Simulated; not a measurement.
# CHPSi+ (quartet): one geometry, many settings

Aim: run CHPSi+ (quartet) at one geometry under a spread of methods and options, and see what each costs and gives.

Computed with an electronic-structure code, Gaussian basis. Level: the settings change from run to run.

26 further runs of the same task are left out: 9 that didn't finish, 17 set aside as unsound or not needed.

## (1) What is computed

The geometry is a PBE0/def2-TZVP stationary point (not a proven minimum) of the parent state, kept for this charge and spin.

4 atoms, charge 1, spin multiplicity 4.

Atoms are counted from 1 here; the program's logs count them from 0.

Bond lengths: C1–P2 1.665 Å, C1–Si3 1.735 Å, P2–H4 1.429 Å. Angles: P2–C1–Si3 173.1°, C1–P2–H4 97.1°.

## (2) HF/STO-3G

The input, in.yaml:

```yaml
crystal:
  periodic: [false, false, false]
  atoms:
    - {symbol: C, position_ang: [0.000000, -0.067716, -0.064015]}
    - {symbol: P, position_ang: [0.000000, 0.084627, 1.593591]}
    - {symbol: Si, position_ang: [0.000000, -0.017314, -1.798234]}
    - {symbol: H, position_ang: [0.000000, -1.311212, 1.898587]}
basis:
  gaussian: {orbitals: STO-3G}
total_charge: 1
magnetization: {spin_polarized: false, initial_magnetization: 3}
hamiltonian: {xc: hf, pseudopotentials: {relativity: none}}
output: {forces: true, orbitals: {seedname: orbitals}}
```

The run is started by

```
dft run in.yaml --threads 1 --pin off --events-out ev --progress --plain --max-ram 2393MiB
```

Output:

```text
Functional definition: HF
  name "HF"
  cite "Fock, Z. Phys. 61, 126 (1930) doi:10.1007/BF01340294"
  parent pbe
  exchange = exact_x
  correlation = 0
267 factors; integrals over basis functions are off by at most 2.6e-5 eV
mean field evaluation 1: about -17957.9376 eV, gradient 2.2e1 eV
mean field evaluation 2: about -17957.9758 eV, gradient 2.2e1 eV
mean field evaluation 4: about -17961.4123 eV, gradient 3.7e0 eV
mean field evaluation 8: about -17961.5908 eV, gradient 1.3e0 eV
mean field evaluation 16: about -17962.2658 eV, gradient 1.6e-2 eV
mean field evaluation 32: about -17961.4659 eV, gradient 1.7e0 eV
mean field evaluation 64: about -17961.2318 eV, gradient 5.8e0 eV
mean field evaluation 96: about -17957.8125 eV, gradient 5.1e0 eV
mean field evaluation 128: about -17959.3794 eV, gradient 1.8e0 eV
mean field evaluation 160: about -17959.3292 eV, gradient 9.0e0 eV
mean field evaluation 192: about -17962.0228 eV, gradient 5.1e-1 eV
mean field evaluation 224: about -17961.5556 eV, gradient 3.9e-3 eV
mean field evaluation 256: about -17963.5915 eV, gradient 2.3e-5 eV
mean field -17963.59152592 eV, -660.1498124179 hartree, gradient 2.3e-5 eV, S^2 3.750000; 6 other end points of the search recorded, 0 dependent functions left out
the calculation of the forces begins
reference -17963.59152592 eV, -660.1498124179 hartree; 19, 16 occupied and 5, 8 virtual orbitals, 267 factors
Total energy: -17963.59152592 eV, -660.1498124179 hartree
Atom 0 at     0.000000    -0.067716    -0.064015 Å, force     0.000000    -0.755592    -5.685442 eV/Å
Atom 1 at     0.000000     0.084627     1.593591 Å, force    -0.000000    -0.269179     6.726881 eV/Å
Atom 2 at     0.000000    -0.017314    -1.798234 Å, force     0.000000     0.023737    -0.651170 eV/Å
Atom 3 at     0.000000    -1.311212     1.898587 Å, force    -0.000000     1.001034    -0.390269 eV/Å
Dipole moment:    -0.000000    -0.128604    -0.725074 e Å
```

Wall time 1.9 s (1 thread of Intel Xeon at 2.50GHz, shared host).

## (3) BCCD on ROHF/cc-pVDZ

in.yaml, as its differences from that of step 2:

```diff
@@ -8,6 +8,6 @@
 basis:
-  gaussian: {orbitals: STO-3G}
+  gaussian: {orbitals: cc-pVDZ, fitting: {mean_field: def2-universal-jkfit}, point_charges: [{charge: -1.00, position_ang: [4.660, 0.571, -0.629]}]}
 total_charge: 1
 magnetization: {spin_polarized: false, initial_magnetization: 3}
-hamiltonian: {xc: hf, pseudopotentials: {relativity: none}}
-output: {forces: true, orbitals: {seedname: orbitals}}
+correlation: {method: bccd, electrons: outside_noble_gas}
+output: {forces: true}
```

Same command.

Output:

```text
Functional definition: HF
  name "HF"
  cite "Fock, Z. Phys. 61, 126 (1930) doi:10.1007/BF01340294"
  parent pbe
  exchange = exact_x
  correlation = 0
349 factors; integrals over basis functions are off by at most 4.0e-1 eV
mean field evaluation 1: about -18164.4574 eV, gradient 3.4e1 eV
mean field evaluation 2: about -18158.0477 eV, gradient 4.8e1 eV
mean field evaluation 4: about -18169.8152 eV, gradient 3.6e0 eV
mean field evaluation 8: about -18170.1266 eV, gradient 1.7e0 eV
mean field evaluation 16: about -18170.6897 eV, gradient 3.2e-6 eV
mean field evaluation 32: about -18170.2147 eV, gradient 1.6e0 eV
mean field evaluation 64: about -18169.6471 eV, gradient 3.5e0 eV
mean field evaluation 96: about -18169.9226 eV, gradient 5.7e-1 eV
mean field evaluation 128: about -18169.8129 eV, gradient 1.0e-1 eV
mean field evaluation 160: about -18169.0335 eV, gradient 5.9e0 eV
mean field evaluation 192: about -18167.0924 eV, gradient 2.5e-3 eV
mean field evaluation 224: about -18166.5114 eV, gradient 1.2e0 eV
mean field evaluation 256: about -18167.7957 eV, gradient 5.6e0 eV
mean field evaluation 288: about -18170.3967 eV, gradient 2.2e0 eV
mean field evaluation 320: about -18160.9009 eV, gradient 4.0e1 eV
mean field evaluation 352: about -18167.9085 eV, gradient 2.3e-1 eV
mean field evaluation 384: about -18166.5574 eV, gradient 3.3e0 eV
mean field evaluation 416: about -18166.9542 eV, gradient 1.2e1 eV
mean field evaluation 448: about -18167.0924 eV, gradient 9.6e-4 eV
mean field evaluation 480: about -18163.2263 eV, gradient 1.5e1 eV
mean field evaluation 512: about -18166.2645 eV, gradient 4.7e0 eV
mean field evaluation 544: about -18164.1382 eV, gradient 1.1e0 eV
mean field evaluation 576: about -18166.2415 eV, gradient 3.4e-2 eV
mean field evaluation 608: about -18171.5600 eV, gradient 1.8e-2 eV
mean field evaluation 640: about -18169.5653 eV, gradient 4.2e-1 eV
mean field evaluation 672: about -18167.1412 eV, gradient 2.9e0 eV
mean field evaluation 704: about -18170.2394 eV, gradient 2.5e0 eV
mean field -18171.56002461 eV, -667.7925137787 hartree, gradient 2.5e-6 eV, S^2 3.750000; 14 other end points of the search recorded, 0 dependent functions left out
mean field evaluation 736: about -18170.7631 eV, gradient 1.7e0 eV
mean field evaluation 768: about -18169.3526 eV, gradient 3.1e0 eV
mean field evaluation 800: about -18171.8214 eV, gradient 1.3e-1 eV
mean field evaluation 832: about -18170.6723 eV, gradient 2.3e-1 eV
determinant -18171.56002461 eV, -667.7925137787 hartree, with singles and doubles -18179.52714739 eV, -668.0853001404 hartree
determinant -18170.68967313 eV, -667.7605289516 hartree, with singles and doubles -18179.16366597 eV, -668.0719424446 hartree
determinant -18170.46017478 eV, -667.7520950429 hartree, with singles and doubles -18178.69958009 eV, -668.0548876032 hartree
determinant -18170.29664115 eV, -667.7460852927 hartree, with singles and doubles -18179.16994959 eV, -668.0721733634 hartree
determinant -18169.92218945 eV, -667.7323244466 hartree, with singles and doubles -18177.91497567 eV, -668.0260539226 hartree
determinant -18169.81319306 eV, -667.7283189034 hartree, with singles and doubles -18179.07202539 eV, -668.0685747154 hartree
determinant -18171.56002461 eV, -667.7925137787 hartree, with singles and doubles -18179.53122434 eV, -668.0854499657 hartree
determinant -18170.68967313 eV, -667.7605289516 hartree, with singles and doubles -18179.18785348 eV, -668.0728313194 hartree
determinant -18170.29664115 eV, -667.7460852927 hartree, with singles and doubles -18179.18795729 eV, -668.0728351342 hartree
determinant -18169.81319306 eV, -667.7283189034 hartree, with singles and doubles -18179.13109289 eV, -668.0707454062 hartree
11 core orbitals not correlated: weight in the atoms' cores, before any rotation towards them, 1.000 or more for the frozen orbitals, at most 0.000 for the correlated occupied ones
reference -18171.56002461 eV, -667.7925137787 hartree; 8, 5 occupied and 36, 39 virtual orbitals, 349 factors
second order -6.53697378 eV of doubles, -0.14852674 eV of singles
cycle   1  -7.95710846 eV  change    1.4e-2 eV  update   1.9e-2
cycle   2  -7.95555250 eV  change    1.6e-3 eV  update   4.2e-3
cycle   3  -7.95313834 eV  change    2.4e-3 eV  update   2.6e-3
cycle   4  -7.95164428 eV  change    1.5e-3 eV  update   1.3e-3
cycle   5  -7.95206814 eV  change   -4.2e-4 eV  update   7.9e-4
cycle   6  -7.95204367 eV  change    2.4e-5 eV  update   4.6e-4
cycle   7  -7.95187603 eV  change    1.7e-4 eV  update   2.3e-4
cycle   8  -7.95182644 eV  change    5.0e-5 eV  update   1.3e-4
cycle   9  -7.95180455 eV  change    2.2e-5 eV  update   6.8e-5
cycle  10  -7.95179818 eV  change    6.4e-6 eV  update   4.4e-5
cycle  11  -7.95181047 eV  change   -1.2e-5 eV  update   3.2e-5
cycle  12  -7.95180183 eV  change    8.6e-6 eV  update   2.1e-5
cycle  13  -7.95180014 eV  change    1.7e-6 eV  update   1.5e-5
cycle  14  -7.95179914 eV  change    1.0e-6 eV  update   1.2e-5
cycle  15  -7.95179892 eV  change    2.3e-7 eV  update   9.9e-6
cycle  16  -7.95180139 eV  change   -2.5e-6 eV  update   8.6e-6
cycle  17  -7.95179946 eV  change    1.9e-6 eV  update   7.3e-6
cycle  18  -7.95179829 eV  change    1.2e-6 eV  update   5.0e-6
cycle  19  -7.95179775 eV  change    5.4e-7 eV  update   2.6e-6
cycle  20  -7.95179816 eV  change   -4.1e-7 eV  update   1.5e-6
cycle  21  -7.95179850 eV  change   -3.4e-7 eV  update   7.1e-7
cycle  22  -7.95179874 eV  change   -2.4e-7 eV  update   4.1e-7
the calculation of the forces begins
Total energy: -18179.51182336 eV, -668.0847369926 hartree
Atom 0 at     0.000000    -0.067716    -0.064015 Å, force     0.055968    -0.415374    -2.863797 eV/Å
Atom 1 at     0.000000     0.084627     1.593591 Å, force     0.134398     0.514620     4.841233 eV/Å
Atom 2 at     0.000000    -0.017314    -1.798234 Å, force     0.374672     0.106248    -2.096813 eV/Å
Atom 3 at     0.000000    -1.311212     1.898587 Å, force     0.036662    -0.121686     0.122613 eV/Å
Dipole moment:     0.177266    -0.105791    -0.395635 e Å
```

Wall time 70 s (1 thread of Intel Xeon at 2.50GHz, shared host).

From the report: correlation -7.9518 eV; largest double amplitude 0.05.

(Continued in part 2 of 2.)
